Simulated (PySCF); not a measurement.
**SVWN5/6-31G(d) (spherical functions) run of C3H7N (SMILES NC1CC1)**

Aim: the energy change on altering one bond length of C3H7N at SVWN5/6-31G* (spherical functions), from 2 runs. The job is set up through a Python script.

The results are computed with PySCF 2.14.0.

1 further run of the same task is left out (set aside as unsound or not needed).

### Step 1. The structure to begin with

The species is C3H7N (11 atoms), meant as a singlet with charge 0. SMILES: `NC1CC1`. Geometry: relaxed at PBE0-D4/def2-TZVP. This is one conformer, not always the lowest.

Bond lengths: N1–C2 1.432 Å, C2–C3 1.495 Å, C2–C4 1.495 Å, C3–C4 1.500 Å, N1–H5 1.012 Å, N1–H6 1.012 Å, C2–H7 1.090 Å, C3–H8 1.083 Å, C3–H9 1.083 Å, C4–H10 1.083 Å, C4–H11 1.083 Å. Some angles: N1–C2–C3 116.9°, N1–C2–C4 116.9°, C3–C2–C4 60.2°, C2–C3–C4 59.9°, C2–C4–C3 59.9°, N1–C2–H7 118.3°, C3–C2–H7 115.8°, C4–C2–H7 115.8°, C2–N1–H5 111.1°, C2–N1–H6 111.1°.

### Step 2. The energy at SVWN5/6-31G(d) (spherical functions)

Contents of calc.py:

```python
# NC1CC1
from pyscf import gto, dft

mol = gto.Mole()
mol.atom = '''
N     -2.156763     1.743461    -0.830176
C      0.309480     0.925512    -0.071186
C      0.435393    -1.201469     1.784922
C      1.124727    -1.640717    -0.928441
H     -2.109766     2.553171    -2.562884
H     -2.861367     3.032236     0.395690
H      1.804386     2.335550     0.080332
H      1.929127    -1.185444     3.182998
H     -1.356200    -1.953051     2.425369
H      3.094162    -1.927823    -1.402819
H     -0.213180    -2.681389    -2.073804
'''
mol.unit = 'bohr'
mol.max_memory = 1860
mol.basis = '6-31g*'
mol.charge = 0
mol.spin = 0
mol.verbose = 3
mol.build()

ks = dft.RKS(mol, xc='svwn')
ks.conv_tol = 1e-10
ks.grids.level = 5
ks.kernel()
if not ks.converged:
    ks = ks.newton().run(ks.mo_coeff, ks.mo_occ)

etot = ks.e_tot
print('Final energy', etot)
```

The run is started by

```bash
$ OMP_NUM_THREADS=1 python calc.py
```

What it wrote:

```text
converged SCF energy = -171.662302018708
Final energy -171.66230201870786
```

It took 11 s on 1 thread of Arm Neoverse V1, shared host; peak memory 0.24 GiB.

### Step 3. The distorted shape

Contents of input.py:

```python
from pyscf import gto, dft

mol = gto.M(
    atom='''
N     -1.259998     0.810650    -0.451340
C      0.045082     0.377810    -0.049700
C      0.111712    -0.747740     0.932510
C      0.476492    -0.980180    -0.503340
H     -1.235128     1.239130    -1.368250
H     -1.632858     1.492640     0.197360
H      0.954840     1.235920     0.042510
H      0.902162    -0.739260     1.672340
H     -0.836358    -1.145460     1.271420
H      1.518672    -1.132110    -0.754370
H     -0.231498    -1.530880    -1.109440
''',
    charge=0,
    basis='6-31g*',
    max_memory=1860,
    verbose=4,
)

mf = dft.RKS(mol, xc='svwn')
mf.conv_tol = 1e-10
mf.grids.level = 5
mf.kernel()
if not mf.converged:
    mf = mf.newton().run(mf.mo_coeff, mf.mo_occ)

e_tot = mf.e_tot
print('E = %.10f Eh' % e_tot)
```

The run is started by

```bash
$ OMP_NUM_THREADS=1 python input.py
```

What it wrote:

```text
PySCF version 2.14.0

[INPUT] num. atoms = 11
[INPUT] num. electrons = 32
[INPUT] charge = 0
[INPUT] spin (= nelec alpha-beta = 2S) = 0
[INPUT] symmetry False subgroup None
[INPUT] Mole.unit = angstrom
[INPUT] Symbol           X                Y                Z      unit          X                Y                Z       unit  Magmom
[INPUT]  1 N     -1.259998000000   0.810650000000  -0.451340000000 AA   -2.381051137500   1.531906482879  -0.852908989061 Bohr   0.0
[INPUT]  2 C      0.045082000000   0.377810000000  -0.049700000000 AA    0.085192633148   0.713957427122  -0.093919388391 Bohr   0.0
[INPUT]  3 C      0.111712000000  -0.747740000000   0.932510000000 AA    0.211105084827  -1.413023812382   1.762188508418 Bohr   0.0
[INPUT]  4 C      0.476492000000  -0.980180000000  -0.503340000000 AA    0.900439380546  -1.852271752776  -0.951174747539 Bohr   0.0
[INPUT]  5 H     -1.235128000000   1.239130000000  -1.368250000000 AA   -2.334053648782   2.341616332732  -2.585617769936 Bohr   0.0
[INPUT]  6 H     -1.632858000000   1.492640000000   0.197360000000 AA   -3.085654420305   2.820680802571   0.372956347944 Bohr   0.0
[INPUT]  7 H      0.954840000000   1.235920000000   0.042510000000 AA    1.804386092780   2.335550311872   0.080332257555 Bohr   0.0
[INPUT]  8 H      0.902162000000  -0.739260000000   1.672340000000 AA    1.704839099990  -1.396998934846   3.160264587155 Bohr   0.0
[INPUT]  9 H     -0.836358000000  -1.145460000000   1.271420000000 AA   -1.580487562089  -2.164605686644   2.402635589295 Bohr   0.0
[INPUT] 10 H      1.518672000000  -1.132110000000  -0.754370000000 AA    2.869874153045  -2.139377842881  -1.425552696588 Bohr   0.0
[INPUT] 11 H     -0.231498000000  -1.530880000000  -1.109440000000 AA   -0.437467818385  -2.892943929574  -2.096537751637 Bohr   0.0

nuclear repulsion = 125.069417946416
number of shells = 38
number of NR pGTOs = 136
number of NR cGTOs = 70
basis = 6-31g*
ecp = {}

******** <class 'pyscf.dft.rks.RKS'> ********
method = RKS
initial guess = minao
damping factor = 0
level_shift factor = 0
DIIS = <class 'pyscf.scf.diis.CDIIS'>
diis_start_cycle = 1
diis_space = 8
diis_damp = 0
SCF conv_tol = 1e-10
SCF conv_tol_grad = None
SCF max_cycles = 50
direct_scf = True
direct_scf_tol = 1e-13
XC library pyscf.dft.libxc version 7.0.0
    S. Lehtola, C. Steigemann, M. J.T. Oliveira, and M. A.L. Marques.,  SoftwareX 7, 1–5 (2018)
XC functionals = svwn
    P. A. M. Dirac.,  Math. Proc. Cambridge Philos. Soc. 26, 376 (1930)
    F. Bloch.,  Z. Phys. 57, 545 (1929)
    S. H. Vosko, L. Wilk, and M. Nusair.,  Can. J. Phys. 58, 1200 (1980)
radial grids:
    Treutler-Ahlrichs [JCP 102, 346 (1995); DOI:10.1063/1.469408] (M4) radial grids

becke partition: Becke, JCP 88, 2547 (1988); DOI:10.1063/1.454033
pruning grids: <function nwchem_prune>
grids dens level: 5
symmetrized grids: False
atomic radii adjust function: <function treutler_atomic_radii_adjust>
small_rho_cutoff = 0
Set gradient conv threshold to 1e-05
Initial guess from minao.
tot grids = 335832
init E= -171.919434333137
  HOMO = -0.288894340661879  LUMO = 0.00536503321702453  gap/eV = 8.00721
cycle= 1 E= -171.563323765138  delta_E= 0.356  |g|= 0.586  |ddm|= 2.93
  HOMO = -0.0846864954083175  LUMO = 0.0906952720422876  gap/eV = 4.77238
cycle= 2 E= -171.413487341514  delta_E= 0.15  |g|= 0.969  |ddm|= 1.73
  HOMO = -0.190120481565609  LUMO = 0.0534992719336636  gap/eV = 6.62923
cycle= 3 E= -171.652698843626  delta_E= -0.239  |g|= 0.0544  |ddm|= 1.14
  HOMO = -0.184186672084843  LUMO = 0.0523676893240816  gap/eV = 6.43697
cycle= 4 E= -171.653138067504  delta_E= -0.000439  |g|= 0.0349  |ddm|= 0.0951
  HOMO = -0.187281652865248  LUMO = 0.0519075544073604  gap/eV = 6.50867
cycle= 5 E= -171.653417345232  delta_E= -0.000279  |g|= 0.00467  |ddm|= 0.0362
  HOMO = -0.187044920004511  LUMO = 0.052002146616291  gap/eV = 6.50480
cycle= 6 E= -171.653422510812  delta_E= -5.17e-06  |g|= 0.00104  |ddm|= 0.00684
  HOMO = -0.187082082456912  LUMO = 0.0519096251248747  gap/eV = 6.50330
cycle= 7 E= -171.653422762609  delta_E= -2.52e-07  |g|= 0.00039  |ddm|= 0.00156
  HOMO = -0.187091688365085  LUMO = 0.0519187502531326  gap/eV = 6.50381
cycle= 8 E= -171.653422795321  delta_E= -3.27e-08  |g|= 0.000102  |ddm|= 0.000399
  HOMO = -0.187102312217839  LUMO = 0.0519115062463205  gap/eV = 6.50390
cycle= 9 E= -171.653422798028  delta_E= -2.71e-09  |g|= 9.1e-06  |ddm|= 0.00013
  HOMO = -0.187103611564714  LUMO = 0.0519101040068151  gap/eV = 6.50389
cycle= 10 E= -171.653422798052  delta_E= -2.34e-11  |g|= 1.12e-06  |ddm|= 1.69e-05
  HOMO = -0.18710344345791  LUMO = 0.0519103399537588  gap/eV = 6.50390
Extra cycle  E= -171.653422798052  delta_E= -6.82e-13  |g|= 9.69e-07  |ddm|= 3.55e-06
converged SCF energy = -171.653422798052
E = -171.6534227981 Eh
```

It took 11 s on 1 thread of Arm Neoverse V1, shared host; peak memory 0.24 GiB.

### Step 4. What came out

Level: SVWN5/6-31G* (spherical functions).

```
                                                         quantity          value
                                        first shape: total energy  -171.66230 Eh
                                       first shape: dipole moment         1.36 D
                                         first shape: HOMO energy       -5.03 eV
                                         first shape: LUMO energy        1.75 eV
                                       first shape: HOMO–LUMO gap        6.78 eV
                                    distorted shape: total energy  -171.65342 Eh
                                   distorted shape: dipole moment         1.19 D
                                     distorted shape: HOMO energy       -5.09 eV
                                     distorted shape: LUMO energy        1.41 eV
                                   distorted shape: HOMO–LUMO gap        6.50 eV
energy change with the C2–H7 bond stretched from 1.090 to 1.254 Å       0.242 eV
```

What this shows: With the C2–H7 bond stretched from 1.090 to 1.254 Å the energy rises by 0.24 eV (23.3 kJ/mol). The first shape isn't relaxed at this level, so the change isn't measured from a minimum. Mulliken charges (first shape) run from -0.73 on N1 to +0.32 on H5; they depend strongly on the basis.
